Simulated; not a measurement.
Question: AlCo (CsCl type, space group No. 221) is relaxed with PBEsol (plane waves, PAW). What lattice parameters of the conventional cell result?

Answer: a = 2.822 Å.

Measured, for comparison: a (Å) 2.861 [room temperature; as given in arXiv:1910.09660] against 2.822. The calculation is for a static lattice.

Space group Pm-3m (CsCl type). The cell was relaxed with PBEsol under the symmetry of its start; of distortions, only those at the zone centre were tested. The workflow began spin-polarised and lost its moments.

Potentials: the earlier of the program's two PAW sets. The files were generated under PBE; for other functionals the program regenerates the frozen cores, and for LDA and PBEsol the local potential too.
